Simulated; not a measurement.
Results of PBE0-D3(BJ) (plane waves, PAW) for rock-salt CaTe.

Run with plane-wave cutoff 460 eV, 8×8×8 k mesh, Fermi–Dirac smearing 0.01 eV, scalar-relativistic PAW data made under PBE.

Energies at three volumes about the minimum:

```csv
V (Å³/atom),E − E_lowest (meV/atom)
29.936,3.15
30.704,0.00
31.298,1.27
```

Problem. Fit a parabola by hand: where is the minimum, what lattice constant follows, and what is the bulk modulus?

Solution. Slopes: (0.00 − 3.15)/(30.704 − 29.936) = -4.102 and (1.27 − 0.00)/(31.298 − 30.704) = 2.138 meV/Å³. Curvature E″ = 2 × (2.138 − (-4.102))/(31.298 − 29.936) = 9.163 meV/Å⁶. From the middle of the first interval, the slope vanishes at V0 = 30.3200 − (-4.102)/9.163 = 30.768 Å³/atom. B = V0 E″ = 30.768 × 9.163 meV/Å³ × 0.1602 GPa per meV/Å³ = 45.2 GPa. With 8 atoms in the cube, a = (8 × 30.768)^(1/3) = 6.267 Å. The full Birch–Murnaghan fit to all volumes gives V0 = 30.756 Å³/atom and B0 = 44.3 GPa.

Measured, for comparison: bulk modulus 41.8 GPa (temperature not stated, not corrected to a static lattice; as tabulated in Roshan et al. (2021), arXiv:2110.13857); lattice constant a 6.348 Å (room temperature, not corrected to a static lattice; as tabulated in Lucero et al. (2012), arXiv:1111.4515). Computed (rounded) less measured: bulk modulus +6 %. A static lattice is as a rule a little smaller and stiffer than an uncorrected measurement, which narrows the difference in the bulk modulus and would widen misses of the other sign.
